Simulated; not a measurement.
For 2H WS₂, LDA (PAW) gives:

```
Item                              Result
------------------------------  --------
equilibrium lattice constant a   3.127 Å
c axis length                   12.158 Å
band gap at the measured cell    0.90 eV
```

What does HSE06 (plane waves, PAW) give for the same quantities?


- lattice constant a: 3.158 Å (grows by 1.0 %)
- lattice parameter c: roughly 14.3 Å (increases by about 17 %; without dispersion the layers hardly bind, so c is only loosely fixed: a fit of the pressure puts the equilibrium volume at 20.80 Å³/atom, against 20.53 in the relaxed cell)
- band gap at the measured cell: 1.50 eV (goes up by 0.60 eV)

For comparison: lattice constant a 3.153 Å (measured, 300 K, no zero-point or thermal correction; as tabulated in arXiv:1605.07067); lattice parameter c 12.323 Å (measured, 300 K, not corrected to a static lattice; as tabulated in arXiv:1605.07067); band gap 1.35 eV (measured, room temperature, no zero-point or thermal correction, bulk 2H; as tabulated in Bastos et al. (2019), arXiv:1903.08112).

Changes are worked out from the printed values.

Unless a cell is named, each level is at its own relaxed cell (LDA 17.16, HSE06 20.53 Å³/atom).

Levels without +SOC leave out spin–orbit coupling, which shifts energies and cells of such heavy elements.

Spin–orbit coupling is included only where a level's name says +SOC; with heavier elements it mostly lowers gaps and can invert bands. Density-functional gaps are differences of (generalised) Kohn–Sham levels.

Caveats: the cell comes from a level without a dispersion term, which matters for the spacing of layers, chains or molecules (LDA, HSE06). The program's density-functional and Hartree–Fock values are scalar-relativistic unless marked +SOC, with PAW data made under PBE.
